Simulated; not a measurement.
# BeH (quartet): one geometry, many settings, part 2 of 2

Gaussian basis; the settings change from run to run.

### Step 6. CCSDT(Q)/B/def2-mTZVP

File in.yaml:

```yaml
crystal:
  periodic: [false, false, false]
  atoms:
    - {symbol: Be, position_ang: [0.000000, 0.000000, 0.000000]}
    - {symbol: H, position_ang: [0.000000, 0.000000, 1.356000]}
basis:
  gaussian: {orbitals: def2-mTZVP}
magnetization: {spin_polarized: false, initial_magnetization: 3}
hamiltonian: {xc: {name: B3LYP}}
correlation: {method: ccsdt_q_b, electrons: outside_noble_gas}
scf: {lower_state_search: off}
```

Launch:

```
> dft run in.yaml --threads 1 --pin off --events-out ev --progress --plain --max-ram 2393MiB
```

What it wrote:

```text
Functional definition: B3LYP
  name "B3LYP"
  cite "Stephens, Devlin, Chabalowski & Frisch, J. Phys. Chem. 98, 11623 (1994) doi:10.1021/j100096a001"
  cite "Becke, Phys. Rev. A 38, 3098 (1988) doi:10.1103/PhysRevA.38.3098"
  cite "Lee, Yang & Parr, Phys. Rev. B 37, 785 (1988) doi:10.1103/PhysRevB.37.785"
  cite "Vosko, Wilk & Nusair, Can. J. Phys. 58, 1200 (1980) doi:10.1139/p80-159"
  parameter a0 = 0.2
  parameter ax = 0.72
  parameter ac = 0.81
  exchange = (1 - a0 - ax)*slater_x + ax*b88_x + a0*exact_x
  correlation = (1 - ac)*vwn_rpa_c + ac*lyp_c
these checks for a lower state are left out or cut short: stability, starts, cluster_reference, orbital_swaps, neighbouring_geometries, increment
277 factors; integrals over basis functions are off by at most 2.3e-7 eV
mean field evaluation 1: about -408.6889 eV, gradient 6.1e0 eV
mean field evaluation 2: about -408.6799 eV, gradient 6.1e0 eV
mean field evaluation 4: about -409.0956 eV, gradient 1.4e-1 eV
mean field evaluation 8: about -409.0952 eV, gradient 2.7e-3 eV
mean field -409.09519821 eV, -15.0339712394 hartree, gradient 9.5e-6 eV, S^2 3.750000; 0 other end points of the search recorded, 0 dependent functions left out
1 core orbitals not correlated: weight in the atoms' cores, before any rotation towards them, 1.000 or more for the frozen orbitals, at most 0.000 for the correlated occupied ones
reference -407.05286290 eV, -14.9589168011 hartree; 3, 0 occupied and 10, 13 virtual orbitals, 277 factors
second order -0.04549495 eV of doubles, -0.01884765 eV of singles
cycle   1  -0.08528354 eV  change   -2.1e-2 eV  update   1.6e-2
cycle   2  -0.09827570 eV  change   -1.3e-2 eV  update   6.4e-3
cycle   3  -0.09852022 eV  change   -2.4e-4 eV  update   8.5e-4
cycle   4  -0.09852658 eV  change   -6.4e-6 eV  update   1.3e-4
cycle   5  -0.09851534 eV  change    1.1e-5 eV  update   2.5e-5
cycle   6  -0.09851784 eV  change   -2.5e-6 eV  update   4.5e-6
cycle   7  -0.09851749 eV  change    3.5e-7 eV  update   8.6e-7
cycle   8  -0.09851763 eV  change   -1.4e-7 eV  update   1.1e-7
perturbative correction 0.00000000 eV, 0.0000000000 hartree
Total energy: -407.15138052 eV, -14.9625372571 hartree
Checks for a lower state left out: stability, starts, cluster_reference, orbital_swaps, neighbouring_geometries, increment
```

It took 0.66 s on 1 thread of Intel Xeon Platinum 8488C, shared host.

From the report: correlation -0.0985 eV; T1 0.013; largest double amplitude 0.03. The orbitals are Kohn-Sham ones, so correlation energy and T1 don't compare with those on Hartree-Fock orbitals.

### Step 7. CCSDT on ROHF/x2c-TZVPPall

File in.yaml:

```yaml
crystal:
  periodic: [false, false, false]
  atoms:
    - {symbol: Be, position_ang: [0.000000, 0.000000, 0.000000]}
    - {symbol: H, position_ang: [0.000000, 0.000000, 1.356000]}
basis:
  gaussian: {orbitals: x2c-TZVPPall}
magnetization: {spin_polarized: false, initial_magnetization: 3}
correlation: {method: ccsdt, electrons: outside_noble_gas}
scf: {omitted_lower_state_checks: [cluster_reference]}
```

Launched as before.

What it wrote:

```text
Functional definition: HF
  name "HF"
  cite "Fock, Z. Phys. 61, 126 (1930) doi:10.1007/BF01340294"
  parent pbe
  exchange = exact_x
  correlation = 0
these checks for a lower state are left out or cut short: cluster_reference
423 factors; integrals over basis functions are off by at most 2.0e-7 eV
mean field evaluation 1: about -406.1295 eV, gradient 9.0e0 eV
mean field evaluation 2: about -406.1352 eV, gradient 9.0e0 eV
mean field evaluation 4: about -407.4324 eV, gradient 4.0e-1 eV
mean field evaluation 8: about -407.4345 eV, gradient 1.6e-4 eV
mean field evaluation 16: about -407.4345 eV, gradient 4.6e-2 eV
mean field evaluation 32: about -407.4341 eV, gradient 4.9e-1 eV
mean field -407.43454307 eV, -14.9729432886 hartree, gradient 7.8e-6 eV, S^2 3.750000; 4 other end points of the search recorded, 0 dependent functions left out
1 core orbitals not correlated: weight in the atoms' cores, before any rotation towards them, 1.000 or more for the frozen orbitals, at most 0.000 for the correlated occupied ones
reference -407.43454307 eV, -14.9729432886 hartree; 3, 0 occupied and 29, 32 virtual orbitals, 423 factors
second order -0.16202798 eV of doubles, -0.00000001 eV of singles
cycle   1  -0.21921599 eV  change   -5.7e-2 eV  update   2.5e-2
cycle   2  -0.25764505 eV  change   -3.8e-2 eV  update   1.1e-2
cycle   3  -0.25805642 eV  change   -4.1e-4 eV  update   1.5e-3
cycle   4  -0.25822835 eV  change   -1.7e-4 eV  update   2.3e-4
cycle   5  -0.25815807 eV  change    7.0e-5 eV  update   5.3e-5
cycle   6  -0.25818037 eV  change   -2.2e-5 eV  update   1.1e-5
cycle   7  -0.25817869 eV  change    1.7e-6 eV  update   2.5e-6
cycle   8  -0.25817798 eV  change    7.1e-7 eV  update   6.5e-7
cycle   9  -0.25817836 eV  change   -3.9e-7 eV  update   1.5e-7
cycle  10  -0.25817828 eV  change    8.5e-8 eV  update   3.3e-8
Total energy: -407.69272135 eV, -14.9824311654 hartree
Relativity: scalar
Checks for a lower state left out: cluster_reference
```

Run time: 0.81 s. Hardware: 1 thread of Intel Xeon Platinum 8488C, shared host.

From the report: correlation -0.2582 eV; T1 0.005; largest double amplitude 0.04.

### Step 8. MP2 on UHF/6-31G

File in.yaml:

```yaml
crystal:
  periodic: [false, false, false]
  atoms:
    - {symbol: Be, position_ang: [0.000000, 0.000000, 0.000000]}
    - {symbol: H, position_ang: [0.000000, 0.000000, 1.356000]}
basis:
  gaussian: {orbitals: 6-31G}
magnetization: {spin_polarized: true, initial_magnetization: 3}
correlation: {method: mp2, electrons: outside_noble_gas}
accuracy: high
```

The command is unchanged.

What it wrote:

```text
Functional definition: HF
  name "HF"
  cite "Fock, Z. Phys. 61, 126 (1930) doi:10.1007/BF01340294"
  parent pbe
  exchange = exact_x
  correlation = 0
240 factors; integrals over basis functions are off by at most 8.5e-9 eV
mean field evaluation 1: about -406.5091 eV, gradient 5.5e0 eV
mean field evaluation 2: about -406.5334 eV, gradient 5.5e0 eV
mean field evaluation 4: about -406.9375 eV, gradient 2.1e-1 eV
mean field evaluation 8: about -406.9377 eV, gradient 1.0e-4 eV
mean field evaluation 16: about -406.9153 eV, gradient 7.5e-4 eV
mean field evaluation 32: about -406.9377 eV, gradient 2.0e-8 eV
mean field -406.93770903 eV, -14.9546849744 hartree, gradient 1.8e-8 eV, S^2 3.750001; 3 other end points of the search recorded, 0 dependent functions left out
1 core orbitals not correlated: weight in the atoms' cores, before any rotation towards them, 1.000 or more for the frozen orbitals, at most 0.000 for the correlated occupied ones
reference -406.93770903 eV, -14.9546849744 hartree; 3, 0 occupied and 7, 10 virtual orbitals, 240 factors
second order -0.04167444 eV of doubles, -0.00000000 eV of singles
Total energy: -406.97938347 eV, -14.9562164820 hartree
```

Wall time 0.09 s (1 thread of Intel Xeon Platinum 8488C, shared host).

From the report: ⟨S²⟩ of the determinant 3.750 (pure quartet: 3.75).

### Step 9. NEVPT2(3,6)/aug-cc-pVDZ

File in.yaml:

```yaml
crystal:
  periodic: [false, false, false]
  atoms:
    - {symbol: Be, position_ang: [0.000000, 0.000000, 0.000000]}
    - {symbol: H, position_ang: [0.000000, 0.000000, 1.356000]}
basis:
  gaussian: {orbitals: aug-cc-pVDZ}
magnetization: {spin_polarized: false, initial_magnetization: 3}
correlation: {method: sc_nevpt2, electrons: valence, active_space: {window: {electrons: 3, orbitals: 6}}}
scf: {lower_state_search: off}
output: {forces: true}
```

Same command.

What it wrote:

```text
Functional definition: HF
  name "HF"
  cite "Fock, Z. Phys. 61, 126 (1930) doi:10.1007/BF01340294"
  parent pbe
  exchange = exact_x
  correlation = 0
these checks for a lower state are left out or cut short: stability, starts, cluster_reference, orbital_swaps, neighbouring_geometries, increment
293 factors; integrals over basis functions are off by at most 1.1e-3 eV
mean field evaluation 1: about -403.4142 eV, gradient 1.1e1 eV
mean field evaluation 2: about -403.4380 eV, gradient 1.1e1 eV
mean field evaluation 4: about -407.3391 eV, gradient 1.3e0 eV
mean field evaluation 8: about -407.3795 eV, gradient 2.0e-1 eV
mean field evaluation 16: about -407.3813 eV, gradient 9.2e-7 eV
mean field -407.38134193 eV, -14.9709881830 hartree, gradient 9.2e-7 eV, S^2 3.750000; 0 other end points of the search recorded, 0 dependent functions left out
reference -407.38134193 eV, -14.9709881830 hartree; 4, 1 occupied and 28, 31 virtual orbitals, 293 factors
state -407.49412203 eV, -14.9751327753 hartree
state -407.49412203 eV, -14.9751327753 hartree; corrected -407.60924871 eV, -14.9793636025 hartree
the calculation of the forces begins
Total energy: -407.60924871 eV, -14.9793636025 hartree
Atom 0 at     0.000000     0.000000     0.000000 Å, force    -0.000000    -0.000000    -3.176908 eV/Å
Atom 1 at     0.000000     0.000000     1.356000 Å, force     0.000000     0.000000     3.176908 eV/Å
Dipole moment:    -0.000000    -0.000000     0.515811 e Å
Checks for a lower state left out: stability, starts, cluster_reference, orbital_swaps, neighbouring_geometries, increment
```

Wall time 0.54 s (1 thread of Intel Xeon Platinum 8488C, shared host).

From the report: 12 determinants; active occupations 1.00, 1.00, 0.99, 0.01, 0.00, 0.00.

### Step 10. CASCI(3,7)/x2c-TZVPPall

File in.yaml:

```yaml
crystal:
  periodic: [false, false, false]
  atoms:
    - {symbol: Be, position_ang: [0.000000, 0.000000, 0.000000]}
    - {symbol: H, position_ang: [0.000000, 0.000000, 1.356000]}
basis:
  gaussian: {orbitals: x2c-TZVPPall}
magnetization: {spin_polarized: false, initial_magnetization: 3}
correlation: {active_space: {window: {electrons: 3, orbitals: 7}, fixed_orbitals: true}}
```

Launched as before.

What it wrote:

```text
Functional definition: HF
  name "HF"
  cite "Fock, Z. Phys. 61, 126 (1930) doi:10.1007/BF01340294"
  parent pbe
  exchange = exact_x
  correlation = 0
226 factors; integrals over basis functions are off by at most 1.2e-3 eV
mean field evaluation 1: about -406.1294 eV, gradient 9.0e0 eV
mean field evaluation 2: about -406.1351 eV, gradient 9.0e0 eV
mean field evaluation 4: about -407.4324 eV, gradient 4.0e-1 eV
mean field evaluation 8: about -407.4345 eV, gradient 1.6e-4 eV
mean field evaluation 16: about -407.4345 eV, gradient 4.6e-2 eV
mean field evaluation 32: about -407.4341 eV, gradient 4.9e-1 eV
mean field -407.43453943 eV, -14.9729431549 hartree, gradient 8.2e-6 eV, S^2 3.750000; 4 other end points of the search recorded, 0 dependent functions left out
reference -407.43453943 eV, -14.9729431549 hartree; 4, 1 occupied and 29, 32 virtual orbitals, 226 factors
state -407.43700643 eV, -14.9730338155 hartree
Total energy: -407.43700643 eV, -14.9730338155 hartree
Relativity: scalar
```

Run time: 0.15 s. Hardware: 1 thread of Intel Xeon Platinum 8488C, shared host.

From the report: 10 determinants; active occupations 1.00, 1.00, 1.00, 0.00, 0.00, 0.00, 0.00.

### Step 11. The runs in one table

| level | correlated | functions | energy (eV) | time |
| --- | --- | --- | --- | --- |
| BCCD on UHF/def2-SVP | outside noble gas | 14 | -406.9513 | 0.24 s |
| CCSDT/cc-pVDZ (on PBE orbitals) | valence | 19 | -407.5707 | 0.96 s |
| CCSD on ROHF/cc-pVTZ | outside noble gas | 44 | -407.7005 | 0.36 s |
| MRCISD+Q(3,7)/6-31++G** (mean of several states) | all | 25 | -406.3234 | 2 s |
| CCSDT(Q)/B/def2-mTZVP (on B3LYP orbitals) | outside noble gas | 14 | -407.1514 | 0.66 s |
| CCSDT on ROHF/x2c-TZVPPall | outside noble gas | 33 | -407.6927 | 0.81 s |
| MP2 on UHF/6-31G | outside noble gas | 11 | -406.9794 | 0.09 s |
| NEVPT2(3,6)/aug-cc-pVDZ | valence | 32 | -407.6092 | 0.54 s |
| CASCI(3,7)/x2c-TZVPPall |  | 33 | -407.4370 | 0.15 s |

### Step 12. Outcome

The summary covers parts 1 to 2.

```
quantity                                                  value
    runs                                                      9
quickest                               MP2 on UHF/6-31G, 0.09 s
 slowest  MRCISD+Q(3,7)/6-31++G** (mean of several states), 2 s
```

Total energies in different bases, with other cores or another treatment of relativity can't be set against each other. MRCISD+Q(3,7)/6-31++G** (mean of several states) took 22 times as long as MP2 on UHF/6-31G; the jobs differ in more than the method.
